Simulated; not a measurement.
# C3H6O: Born-Oppenheimer dynamics

Aim: follow C3H6O for 20 steps at constant energy (700 K) and see how far bonds stretch and how energy moves between motion and potential.

Computed with an electronic-structure code, Gaussian basis. Level: BLYP/6-31G*.

## (1) The relaxed structure

The geometry comes from an earlier relaxation with PBE0-D4 in a triple-zeta def2 set; it is a stationary point, not always the lowest conformer.

10 atoms, charge 0, spin multiplicity 1.

Atoms are counted from 1 here; the program's logs count them from 0.

Bond lengths: C1–C2 1.491 Å, C1–H5 1.095 Å, C1–H6 1.092 Å, C1–H7 1.095 Å, C2–C3 1.328 Å, C2–H8 1.090 Å, C3–O4 1.355 Å, C3–H9 1.085 Å, O4–H10 0.963 Å. Angles: C2–C1–H5 111.6°, C2–C1–H6 111.1°, C2–C1–H7 111.6°, H5–C1–H6 107.7°, H5–C1–H7 106.9°, H6–C1–H7 107.7°, C1–C2–C3 123.6°, C1–C2–H8 117.5°, C3–C2–H8 118.9°, C2–C3–O4 127.0°, C2–C3–H9 122.1°, O4–C3–H9 110.9°, C3–O4–H10 109.0°.

## (2) The run

Input file in.yaml:

```yaml
crystal:
  periodic: [false, false, false]
  atoms:
    - {symbol: C, position_ang: [-1.115280, 0.857642, 0.199716]}
    - {symbol: C, position_ang: [0.115121, 0.190969, -0.315533]}
    - {symbol: C, position_ang: [0.672588, -0.868112, 0.259180]}
    - {symbol: O, position_ang: [1.785594, -1.524953, -0.148795]}
    - {symbol: H, position_ang: [-1.920764, 0.846539, -0.541506]}
    - {symbol: H, position_ang: [-1.484717, 0.359505, 1.098864]}
    - {symbol: H, position_ang: [-0.930462, 1.906588, 0.452554]}
    - {symbol: H, position_ang: [0.572707, 0.604223, -1.213886]}
    - {symbol: H, position_ang: [0.260671, -1.323023, 1.154475]}
    - {symbol: H, position_ang: [2.127641, -1.100678, -0.942269]}
basis:
  gaussian: {orbitals: "6-31G*"}
magnetization: {spin_polarized: true, initial_magnetization: 0}
hamiltonian: {xc: {name: BLYP}}
md: {timestep: 1 fs, n_steps: 20, ensemble: nve, temperature: 700, initial_velocities: maxwell_boltzmann, seed: 928}
```

On the command line:

```console
> dft run in.yaml --threads 2 --pin off --events-out ev --progress --plain --max-ram 4352MiB
```

Output, cut to the lines that bear on the results:

```text
Functional definition: BLYP
  name "BLYP"
  cite "Becke, Phys. Rev. A 38, 3098 (1988) doi:10.1103/PhysRevA.38.3098"
  cite "Lee, Yang & Parr, Phys. Rev. B 37, 785 (1988) doi:10.1103/PhysRevB.37.785"
[...]
900 factors; their error is unknown
[...]
mean field -5252.80455386 eV, -193.0370068756 hartree, gradient 7.5e-6 eV, S^2 0.000000; 0 other end points of the search recorded, 0 dependent functions left out
[...]
reference -5252.80478998 eV, -193.0370155529 hartree; 16, 16 occupied and 56, 56 virtual orbitals, 900 factors
md step     0: t =     0.00 fs  T =   700.0 K  F+E_penalty+E_count = -5252.80455386 eV  E_kin = 0.723856 eV  conserved = -5252.08069787 eV  (30 SCF iters)
[...]
md step     5: t =     5.00 fs  T =   291.3 K  F+E_penalty+E_count = -5252.37338607 eV  E_kin = 0.301262 eV  conserved = -5252.07212390 eV  (33 SCF iters)
[...]
md step    10: t =    10.00 fs  T =   448.2 K  F+E_penalty+E_count = -5252.53815277 eV  E_kin = 0.463459 eV  conserved = -5252.07469360 eV  (33 SCF iters)
[...]
md step    15: t =    15.00 fs  T =   343.5 K  F+E_penalty+E_count = -5252.42812942 eV  E_kin = 0.355229 eV  conserved = -5252.07290020 eV  (34 SCF iters)
[...]
md step    19: t =    19.00 fs  T =   246.7 K  F+E_penalty+E_count = -5252.32258220 eV  E_kin = 0.255068 eV  conserved = -5252.06751435 eV  (34 SCF iters)
[...]
md step    20: t =    20.00 fs  T =   326.5 K  F+E_penalty+E_count = -5252.40746094 eV  E_kin = 0.337595 eV  conserved = -5252.06986629 eV  (32 SCF iters)
Total energy: -5252.40770081 eV, -193.0224227949 hartree
Atom 0 at    -1.105804     0.877799     0.259079 Å, force     2.310024     0.310020     0.052543 eV/Å
Atom 1 at     0.089448     0.178280    -0.441536 Å, force    -0.761586     0.556853     0.385149 eV/Å
Atom 2 at     0.602028    -0.881857     0.229466 Å, force     1.794130     0.057969    -0.953018 eV/Å
Atom 3 at     1.835798    -1.531375    -0.102305 Å, force    -1.838244    -0.403760     1.228256 eV/Å
Atom 4 at    -1.936673     0.896722    -0.421086 Å, force    -0.880631     0.767051    -0.371971 eV/Å
Atom 5 at    -1.353526     0.229221     1.087867 Å, force    -0.497211    -0.081143     0.705207 eV/Å
Atom 6 at    -0.728912     1.884983     0.690033 Å, force    -1.042266    -1.015655    -0.775487 eV/Å
Atom 7 at     0.430450     0.661275    -1.412543 Å, force     0.096982    -0.873916     1.092058 eV/Å
Atom 8 at     0.169080    -1.274247     1.169722 Å, force     0.244685     0.033342    -0.495000 eV/Å
Atom 9 at     2.281582    -0.928074    -0.695527 Å, force     0.574116     0.649241    -0.867737 eV/Å
Dipole moment:    -0.017895     0.260912    -0.096807 e Å
```

Wall time 25 s (2 threads of Intel Xeon Platinum 8488C, shared host).

## (3) The trajectory

Step by step, with energies from the first frame:

```
time (fs)  T (K)  potential (meV)  conserved (meV)  C1–H7 (Å)
      0.0    700              0.0             0.00      1.095
      1.0    605            105.4             6.66      1.064
      2.0    484            236.0            12.43      1.049
      3.0    410            309.5             9.69      1.058
      4.0    359            358.7             6.40      1.086
      5.0    291            431.2             8.57      1.122
      6.0    228            500.8            12.19      1.155
      7.0    214            516.2            13.13      1.178
      8.0    264            462.3            11.29      1.185
      9.0    355            365.7             8.68      1.175
     10.0    448            266.4             6.00      1.151
     11.0    504            206.5             3.28      1.118
     12.0    490            221.4             4.49      1.083
     13.0    428            290.2             9.23      1.059
     14.0    374            347.2            10.21      1.053
     15.0    344            376.4             7.80      1.068
     16.0    310            410.5             7.39      1.097
     17.0    265            458.8             9.22      1.129
     18.0    232            495.1            11.59      1.153
     19.0    247            482.0            13.18      1.164
     20.0    326            397.1            10.83      1.159
```

Positions (Å) and forces (eV/Å) at 20.0 fs:

```xyz
10

C    -1.106    0.878    0.259    2.310    0.310    0.053
C     0.089    0.178   -0.442   -0.762    0.557    0.385
C     0.602   -0.882    0.229    1.794    0.058   -0.953
O     1.836   -1.531   -0.102   -1.838   -0.404    1.228
H    -1.937    0.897   -0.421   -0.881    0.767   -0.372
H    -1.354    0.229    1.088   -0.497   -0.081    0.705
H    -0.729    1.885    0.690   -1.042   -1.016   -0.775
H     0.430    0.661   -1.413    0.097   -0.874    1.092
H     0.169   -1.274    1.170    0.245    0.033   -0.495
H     2.282   -0.928   -0.696    0.574    0.649   -0.868
```

## (4) What came out

| quantity | value |
| --- | --- |
| length | 20 steps of 1.0 fs |
| temperature, first and last frame | 700, 326 K |
| temperature, second half | mean 361 K, from 232 to 504 K |
| swing of the potential | 516 meV |
| largest change of the conserved energy | 13.18 meV |
| range of C1–H7 | 1.049 to 1.185 Å |

What this shows: From 700 K at the start the temperature swings between 214 and 700 K: with 10 atoms it has no steady value yet; starting near a minimum, about half of the kinetic energy flows into the potential. The conserved energy moves by 13.18 meV, 2.6 % of the potential's swing, so the step is short enough for this stretch. C1–H7 swings most, by 0.14 Å; no bond breaks. A run of 20 fs gives no averages.
